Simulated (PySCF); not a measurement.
# benzyl fluoride (C₇H₇F): NMR shifts and electronic excitations in gas and solvents, part 2 of 2

PySCF 2.14.0. Atoms count from 0. The steps go on from the part before.

## Step 7: TDDFT and polarisability: CAM-B3LYP/def2-SVPD

Job settings and geometry (Å):

```
{"job": {"kind": "uv", "xc": "CAM-B3LYP", "basis": "def2-SVPD", "dynamic": true, "nstates": 6, "ntriplets": 0}, "charge": 0, "multiplicity": 1}
F      2.681588    -1.334451     0.122294
C      2.200818    -0.054521     0.186085
C      0.705269    -0.015364     0.046865
C      0.047676     1.211240    -0.091166
C     -1.339891     1.258751    -0.192780
C     -2.085456     0.079594    -0.163503
C     -1.432818    -1.144039    -0.032547
C     -0.043159    -1.192641     0.074158
H      2.676797     0.542101    -0.611924
H      2.504697     0.379344     1.156008
H      0.626169     2.139722    -0.120559
H     -1.843516     2.222565    -0.299385
H     -3.174226     0.116554    -0.245847
H     -2.009248    -2.072224    -0.013400
H      0.475498    -2.147561     0.172996
```

Level: TDDFT CAM-B3LYP/def2-SVPD, vertical, gas phase, core orbitals frozen in the response.

Standard output:

```text
coarse grid: 13032 points
cycle   1  E = -370.2416001924  dE =  1.372e+00  |g| = 4.876e-01  |ddm| = 1.690e+01
cycle   2  E = -370.2388299143  dE =  2.770e-03  |g| = 5.687e-01  |ddm| = 2.946e+00
cycle   3  E = -370.2931017371  dE = -5.427e-02  |g| = 5.561e-02  |ddm| = 9.708e-01
cycle   4  E = -370.2935517808  dE = -4.500e-04  |g| = 2.992e-02  |ddm| = 2.075e-01
cycle   5  E = -370.2937665685  dE = -2.148e-04  |g| = 5.657e-03  |ddm| = 1.349e-01
cycle   6  E = -370.2937736313  dE = -7.063e-06  |g| = 2.367e-03  |ddm| = 2.652e-02
final grid: 127664 points
cycle   7  E = -370.3624997340  dE = -3.463e-05  |g| = 3.886e-03  |ddm| = 2.032e-01
cycle   8  E = -370.3624981051  dE =  1.629e-06  |g| = 4.750e-03  |ddm| = 4.023e-02
cycle   9  E = -370.3625038378  dE = -5.733e-06  |g| = 4.905e-04  |ddm| = 1.404e-02
cycle  10  E = -370.3625038925  dE = -5.473e-08  |g| = 1.503e-04  |ddm| = 2.786e-03
cycle  11  E = -370.3625038983  dE = -5.791e-09  |g| = 2.559e-05  |ddm| = 1.057e-03
cycle  12  E = -370.3625038984  dE = -1.564e-10  |g| = 1.154e-05  |ddm| = 1.624e-04
converged SCF energy = -370.3625038984

Static polarisability (au): isotropic 80.157, principal 51.377 88.573 100.522

Singlet excitations
state   eV       nm        f      main configurations
  1   5.4204    228.7   0.00171   H->L 0.29, H->L+1 0.27, H-1->L 0.24
  2   6.0938    203.5   0.01881   H->L 0.36, H->L+1 0.25, H-1->L 0.23
  3   7.0045    177.0   0.44899   H-1->L+1 0.47, H->L 0.24, H->L+1 0.11
  4   7.0302    176.4   0.64267   H-1->L 0.34, H->L+1 0.29, H-1->L+1 0.16
  5   7.0974    174.7   0.11726   H->L+2 0.75, H-1->L 0.08
  6   7.2898    170.1   0.00386   H-1->L+2 0.82, H-1->L+3 0.11
```

Run time: 66 s. Hardware: 1 thread of Arm Neoverse V1, shared host; peak memory 0.99 GiB.

The orbitals next to the gap, with their largest atomic shares:

| orbital | eV | atoms |
| --- | --- | --- |
| HOMO−3 | -11.28 | C4 12 %, C7 12 %, C6 11 % |
| HOMO−2 | -11.11 | F0 16 %, C1 14 %, C2 14 % |
| HOMO−1 | -8.66 | C7 21 %, C4 21 %, C3 20 % |
| HOMO | -8.43 | C5 23 %, C2 22 %, C3 11 % |
| LUMO | 0.60 | C3 20 %, C6 20 %, C2 14 % |
| LUMO+1 | 0.76 | C4 20 %, C7 20 %, C5 14 % |
| LUMO+2 | 1.40 | C1 20 %, C3 12 %, H10 11 % |

With each of the 6 states as a Gaussian band of 0.4 eV half-width at 1/e, the curve within the window shown has maxima at 176 nm (ε 49,000) L/(mol cm). Beyond the last state computed it falls off for lack of states. The curve at chosen wavelengths:

nm, ε (L/mol/cm) and a bar:
```
      163       6945 ####
      167      19939 #############
      170      33154 #####################
      174      46790 ##############################
      178      47137 ##############################
      182      35385 #######################
      185      24099 ###############
      189      11938 ########
      193       5079 ###
      196       2648 ##
      200       1341 #
      204        923 #
      208        719 
      211        582 
      215        411 
      219        275 
      223        183 
      226        139 
      230        101 
      234         76 
      237         61 
      241         44 
      245         31 
      249         20 
      252         14 
      256          8
```

Leading natural transition orbitals of singlet state 4: the hole lies on C3, C6 about 27 % each; C2, C5 about 10 % each; C4 6 %; the particle on C4, C7 about 19 % each; C3, C6 about 8 % each; H11, H14 about 8 % each.

Leading natural transition orbitals of singlet state 1: the hole lies on C2, C5 about 26 % each; C4, C7 about 14 % each; the particle on C3, C6 about 21 % each; C4, C7 about 13 % each; H10, H13 about 6 % each.

Ground-state properties from the same run:

| property | computed |
| --- | --- |
| dipole moment (D) | 1.66 |
| polarisability (Å³) | 11.88 |
| HOMO–LUMO gap (eV) | 9.04 |
| −ε(HOMO) (eV) | 8.43 |
| C6 with itself (au) | 2527 |

The fields below are evaluated on a grid from the run's orbitals.

Frontier orbitals at CAM-B3LYP/def2-SVPD, with the share of their density that lies nearest to each atom:

| orbital | energy (eV) | lies on |
| --- | --- | --- |
| HOMO | -8.43 | C2, C5 about 26 % each; C3, C6 about 9 % each; C7 8 % |
| LUMO | 0.60 | C3, C6 about 20 % each; C2 14 %; C5 11 % |

ELF in a plane through or near 13 of the atoms.

Values, 10 rows by 14 columns:
```
0.00 0.00 0.00 0.00 0.00 0.00 0.00 0.00 0.00 0.00 0.00 0.00 0.00 0.00
0.00 0.00 0.00 0.00 0.00 0.00 0.04 0.00 0.00 0.01 0.00 0.00 0.00 0.00
0.00 0.00 0.00 0.00 0.00 0.51 0.99 0.55 0.15 0.99 0.88 0.01 0.00 0.00
0.00 0.00 0.01 0.18 0.17 0.05 0.96 0.57 0.56 0.98 0.44 0.00 0.00 0.00
0.00 0.00 0.03 0.69 0.86 0.43 0.85 0.46 0.51 0.88 0.47 0.77 0.09 0.00
0.00 0.00 0.05 0.29 0.38 0.86 0.24 0.45 0.36 0.22 0.97 1.00 0.53 0.00
0.00 0.00 0.39 0.83 0.76 0.04 0.61 0.31 0.15 0.58 0.03 0.07 0.00 0.00
0.00 0.00 0.03 0.25 0.31 0.13 1.00 0.48 0.58 1.00 0.81 0.00 0.00 0.00
0.00 0.00 0.00 0.00 0.00 0.03 0.64 0.02 0.06 0.79 0.12 0.00 0.00 0.00
0.00 0.00 0.00 0.00 0.00 0.00 0.00 0.00 0.00 0.00 0.00 0.00 0.00 0.00
```
The map spans 11.6 Å across and 9.6 Å up, centred on the molecule. Atoms in the plane (x, y in Å): F0 (-2.8, -1.2), C1 (-2.2, 0.1), C2 (-0.7, 0.0), C3 (0.0, 1.2), C4 (1.4, 1.2), C5 (2.1, 0.0), C6 (1.4, -1.2), C7 (0.0, -1.2), H10 (-0.5, 2.2), H11 (2.0, 2.1), H12 (3.2, -0.1), H13 (1.9, -2.2), H14 (-0.6, -2.1).

On the surface of density 0.002 e/bohr³ the electrostatic potential runs from -0.97 V near F0 to 1.03 V near H10.

## Step 8: Ultraviolet spectrum: CAM-B3LYP/def2-SVPD in chloroform

Same as in step 7 but for these lines:

```diff
@@ -1,2 +1,2 @@
-{"job": {"kind": "uv", "xc": "CAM-B3LYP", "basis": "def2-SVPD", "dynamic": true, "nstates": 6, "ntriplets": 0}, "charge": 0, "multiplicity": 1}
+{"job": {"kind": "uv", "xc": "CAM-B3LYP", "basis": "def2-SVPD", "solvent": "chloroform", "nstates": 6, "ntriplets": 0}, "charge": 0, "multiplicity": 1}
 F      2.681588    -1.334451     0.122294
```

Method: TDDFT CAM-B3LYP/def2-SVPD, vertical, IEF-PCM chloroform (non-equilibrium linear response), core orbitals frozen in the response.

Standard output:

```text
coarse grid: 13032 points
cycle   1  E = -370.2490709606  dE =  1.365e+00  |g| = 4.765e-01  |ddm| = 1.701e+01
cycle   2  E = -370.2495719509  dE = -5.010e-04  |g| = 5.403e-01  |ddm| = 2.443e+00
cycle   3  E = -370.2977758899  dE = -4.820e-02  |g| = 5.249e-02  |ddm| = 9.384e-01
cycle   4  E = -370.2982058985  dE = -4.300e-04  |g| = 2.590e-02  |ddm| = 2.044e-01
cycle   5  E = -370.2983638062  dE = -1.579e-04  |g| = 4.057e-03  |ddm| = 1.079e-01
cycle   6  E = -370.2983675470  dE = -3.741e-06  |g| = 1.339e-03  |ddm| = 1.972e-02
final grid: 127664 points
cycle   7  E = -370.3670750559  dE = -3.577e-05  |g| = 3.301e-03  |ddm| = 2.044e-01
cycle   8  E = -370.3670752449  dE = -1.889e-07  |g| = 3.473e-03  |ddm| = 3.663e-02
cycle   9  E = -370.3670778720  dE = -2.627e-06  |g| = 4.650e-04  |ddm| = 1.045e-02
cycle  10  E = -370.3670779139  dE = -4.191e-08  |g| = 1.518e-04  |ddm| = 1.973e-03
cycle  11  E = -370.3670779195  dE = -5.609e-09  |g| = 2.225e-05  |ddm| = 8.690e-04
cycle  12  E = -370.3670779196  dE = -1.328e-10  |g| = 9.257e-06  |ddm| = 1.313e-04
converged SCF energy = -370.3670779196

Static polarisability (au): isotropic 101.087, principal 63.822 114.065 125.373

Singlet excitations
state   eV       nm        f      main configurations
  1   5.4218    228.7   0.00262   H->L 0.30, H->L+1 0.27, H-1->L 0.24
  2   6.0581    204.7   0.02990   H->L 0.37, H->L+1 0.26, H-1->L 0.22
  3   6.8201    181.8   0.66708   H-1->L+1 0.65, H->L 0.30
  4   6.8304    181.5   0.83399   H-1->L 0.52, H->L+1 0.43
  5   7.1008    174.6   0.01906   H->L+2 0.88
  6   7.3187    169.4   0.00190   H-1->L+2 0.81, H-1->L+3 0.12
```

Wall time 49 s (1 thread of Arm Neoverse V1, shared host); peak memory 1.2 GiB.

This run: HOMO -8.37 eV, LUMO 0.68 eV; lowest singlet 5.42 eV.

## Step 9: Ultraviolet spectrum: CAM-B3LYP/def2-SVPD in tetrahydrofuran

Same as in step 8 but for these lines:

```diff
@@ -1,2 +1,2 @@
-{"job": {"kind": "uv", "xc": "CAM-B3LYP", "basis": "def2-SVPD", "solvent": "chloroform", "nstates": 6, "ntriplets": 0}, "charge": 0, "multiplicity": 1}
+{"job": {"kind": "uv", "xc": "CAM-B3LYP", "basis": "def2-SVPD", "solvent": "tetrahydrofuran", "nstates": 6, "ntriplets": 0}, "charge": 0, "multiplicity": 1}
 F      2.681588    -1.334451     0.122294
```

Level: TDDFT CAM-B3LYP/def2-SVPD, vertical, IEF-PCM tetrahydrofuran (non-equilibrium linear response), core orbitals frozen in the response.

Standard output:

```text
coarse grid: 13032 points
cycle   1  E = -370.2501492252  dE =  1.364e+00  |g| = 4.751e-01  |ddm| = 1.702e+01
cycle   2  E = -370.2510253899  dE = -8.762e-04  |g| = 5.369e-01  |ddm| = 2.385e+00
cycle   3  E = -370.2985131594  dE = -4.749e-02  |g| = 5.226e-02  |ddm| = 9.361e-01
cycle   4  E = -370.2989431701  dE = -4.300e-04  |g| = 2.550e-02  |ddm| = 2.060e-01
cycle   5  E = -370.2990958929  dE = -1.527e-04  |g| = 3.928e-03  |ddm| = 1.049e-01
cycle   6  E = -370.2990994450  dE = -3.552e-06  |g| = 1.222e-03  |ddm| = 1.908e-02
final grid: 127664 points
cycle   7  E = -370.3678040008  dE = -3.588e-05  |g| = 3.256e-03  |ddm| = 2.046e-01
cycle   8  E = -370.3678043046  dE = -3.039e-07  |g| = 3.372e-03  |ddm| = 3.637e-02
cycle   9  E = -370.3678067221  dE = -2.418e-06  |g| = 4.615e-04  |ddm| = 1.018e-02
cycle  10  E = -370.3678067622  dE = -4.003e-08  |g| = 1.516e-04  |ddm| = 1.877e-03
cycle  11  E = -370.3678067677  dE = -5.523e-09  |g| = 2.202e-05  |ddm| = 8.459e-04
cycle  12  E = -370.3678067678  dE = -1.290e-10  |g| = 9.167e-06  |ddm| = 1.276e-04
converged SCF energy = -370.3678067678

Static polarisability (au): isotropic 104.823, principal 66.563 118.575 129.332

Singlet excitations
state   eV       nm        f      main configurations
  1   5.4246    228.6   0.00248   H->L 0.30, H->L+1 0.27, H-1->L 0.24
  2   6.0628    204.5   0.02923   H->L 0.37, H->L+1 0.27, H-1->L 0.21
  3   6.8365    181.4   0.66092   H-1->L+1 0.65, H->L 0.31
  4   6.8472    181.1   0.81568   H-1->L 0.52, H->L+1 0.43
  5   7.1033    174.5   0.02121   H->L+2 0.88
  6   7.3246    169.3   0.00186   H-1->L+2 0.81, H-1->L+3 0.12
```

It took 48 s on 1 thread of Arm Neoverse V1, shared host; peak memory 1.1 GiB.

In short: HOMO -8.37 eV, LUMO 0.68 eV; lowest singlet 5.42 eV.

## Step 10: Comparing the runs: NMR shifts

Shifts (ppm) of some atoms, chosen among heavy atoms and hydrogens apart, means over like atoms, with basis size and wall time (the measured row can stand on another reference than the computed rows):

| run | C2 | C4 | C5 | C1 | H11 | H12 | F0 | functions | time |
| --- | --- | --- | --- | --- | --- | --- | --- | --- | --- |
| PBE0/pcSseg-1 in chloroform | 145.7 | 135.1 | 133.3 | 85.5 | 7.67 | 7.53 | -259.6 | 171 | 23 s |
| PBE0/pcSseg-1 in tetrahydrofuran | 146.0 | 135.3 | 133.4 | 85.7 | 7.69 | 7.55 | -259.8 | 171 | 22 s |
| WP04/pcSseg-1 in chloroform | 144.9 | 134.4 | 133.1 | 87.5 | 7.31 | 7.21 | -247.3 | 171 | 23 s |
| wB97X-D/pcSseg-1 in chloroform | 147.0 | 136.4 | 134.4 | 85.2 | 7.68 | 7.54 | -252.5 | 171 | 28 s |
| measured | – | – | – | – | – | – | -206.3 | – | – |

Measured: G. Saielli, R. Bini, A. Bagno, Computational 19F NMR. 2. Organic compounds, RSC Adv. 2014, ESI (exp. from Berger-Braun-Kalinowski 1994 and Everett 1995).

## Step 11: Run by run: electronic excitations

Excitations and ground-state properties, with basis size and wall time:

| run | lowest singlet (eV) | brightest (eV) | f | gap (eV) | α (Å³) | μ (D) | functions | time |
| --- | --- | --- | --- | --- | --- | --- | --- | --- |
| CAM-B3LYP/def2-SVPD | 5.42 | 7.03 | 0.643 | 9.04 | 11.88 | 1.66 | 219 | 66 s |
| CAM-B3LYP/def2-SVPD in chloroform | 5.42 | 6.83 | 0.834 | 9.05 | 14.98 | 2.03 | 219 | 49 s |
| CAM-B3LYP/def2-SVPD in tetrahydrofuran | 5.42 | 6.85 | 0.816 | 9.05 | 15.53 | 2.09 | 219 | 48 s |

The continuum's effect on the ground state:

| solvent | ε | polarisation energy (Eh) | μ (D) |
| --- | --- | --- | --- |
| chloroform | 4.71 | -0.0051 | 2.03 |
| tetrahydrofuran | 7.43 | -0.0060 | 2.09 |

## Step 12: Results

This closing draws on all 2 parts.

| quantity | value |
| --- | --- |
| point group | C1 |
| rotational constants (main isotopes) | 4.95, 1.46, 1.14 GHz |
| 13C shifts against TMS (PBE0/pcSseg-1, chloroform, means over atoms taken as alike) | 145.7, 135.1, 133.3, 128.6, 85.5 ppm |
| 1H shifts against TMS (PBE0/pcSseg-1, chloroform, means over atoms taken as alike) | 7.67, 7.53, 7.53, 5.77 ppm |
| 19F shifts against CFCl3 (PBE0/pcSseg-1, chloroform) | -259.6 ppm |
| measured, and computed on the same scale | F0 δ -206.3, -259.6 ppm |
| lowest singlet (CAM-B3LYP/def2-SVPD) | 5.42 eV (229 nm), f = 0.002 |
| brightest single state of those computed | state 4, 7.03 eV, f = 0.643 |
| surface potential, least and greatest | -0.97 V and 1.03 V |
| range of the shift of C2 (PBE0/pcSseg-1 runs) | 145.7 to 146.0 ppm |
| range of the lowest singlet | 5.42 to 5.42 eV |

What this shows: The optimisation took 7 steps and gained 0.171 eV; among the close pairs (by a distance rule), C3–H10 changed most, from 1.056 to 1.094 Å. The one measured 19F shift is missed by -53.3 ppm (computed less measured, unscaled). Vibration and temperature are missing from the calculation, and it holds one conformer, so part of the miss against the measured shifts is not the functional's. NICS(1)zz of -29 ppm above the planar ring from C2 marks a diatropic (aromatic) ring current. The lowest singlet, at 5.42 eV, is HOMO→LUMO 0.29, HOMO→LUMO+1 0.27 and is weak; of the 6 states computed, the strongest absorption comes from states 3 to 4 together at 7.03 eV. At one level, PBE0/pcSseg-1: Across the 2 runs the shift of C2 moves most, between 145.7 (PBE0/pcSseg-1 in chloroform) and 146.0 ppm (PBE0/pcSseg-1 in tetrahydrofuran). Part of that comes from the computed reference. The continuum holds electrostatics alone: no hydrogen bonds to the solvent, and the gas-phase geometry is kept.
